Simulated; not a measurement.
## Work function of some solids

Method: PBEsol (PAW). References are measured values at room or unstated temperature, uncorrected, so that the deviations hold thermal and zero-point effects besides the level's error. The table is a random draw of 14 from 38 values with such references.

Values in eV.

| solid | reference | PBEsol | deviation (eV) |
|---|---|---|---|
| bcc Mo (211) | 4.36† | 4.19 | -0.17 |
| fcc Ag (111) | 4.53 (4.53–4.75) | 4.59 | +0.060 |
| fcc Pt (100) | 5.75 (5.70–5.90) | 5.78 | +0.030 |
| bcc W (111) | 4.47† | 4.24 | -0.23 |
| fcc Pd (111) | 5.67 (5.44–5.90) | 5.36 | -0.31 |
| fcc Al (110) | 4.23 (4.06–4.23) | 4.08 | -0.15 |
| fcc Rh (110) | 4.86 | 4.68 | -0.18 |
| fcc Ni (100) | 5.17† | 5.05 | -0.12 |
| bcc Mo (100) | 4.45† | 3.96 | -0.49 |
| bcc Mo (111) | 4.52† | 4.07 | -0.45 |
| bcc W (211) | 4.76† | 4.42 | -0.34 |
| fcc Au (110) | 5.16 | 5.09 | -0.070 |
| bcc Nb (111) | 4.08† | 3.92 | -0.16 |
| fcc Ag (110) | 4.1 (4.10–4.25) | 4.32 | +0.22 |

Over these 14 values the mean deviation is -0.17 eV, the mean absolute deviation 0.21 eV (median 0.18 eV), and the worst case bcc Mo (100) at -0.49 eV (its reference is marked and can be at fault), while the 7 unmarked rows have a mean absolute deviation of 0.15 eV; the value is below the reference in 11 of 14 cases. Over all 38 the mean deviation is -0.16 eV and the mean absolute deviation 0.19 eV (median 0.16 eV).

Spin–orbit coupling is left out, also for the solids with elements from indium on (fcc Pt, bcc W, fcc Au); its size isn't shown.

† marks references with one source in our tables, § those from which another value on file, of any temperature, differs by over 15 %.

Brackets give the range of our sources, which can hold other temperatures.

Differences are worked out from the printed values.

The slabs are relaxed but unreconstructed (1×1), whereas clean Pt (100), Au (110) and, when cooled, Mo (100) reconstruct, so that part of their deviations can come from the structure. Each level is taken at its own relaxed cell. The program's density-functional and Hartree–Fock values are scalar-relativistic unless marked +SOC, with PAW data made under PBE.

Not in this set, of the surfaces of solids of all kinds but layered and molecular ones with a reference value in our tables and a result at some level: 5 for no value at PBEsol (not run, a failed fit, an unstable or unbound cell, or a value held back for tests); 4 for a run that failed a test (PBEsol); 2 for a structure that the level left (PBEsol). These can be a level's worst cases. The metals Ce to Yb are counted apart.

References as tabulated in Tran et al. (2019), arXiv:1902.07811; Patra et al. (2017), arXiv:1702.08515.
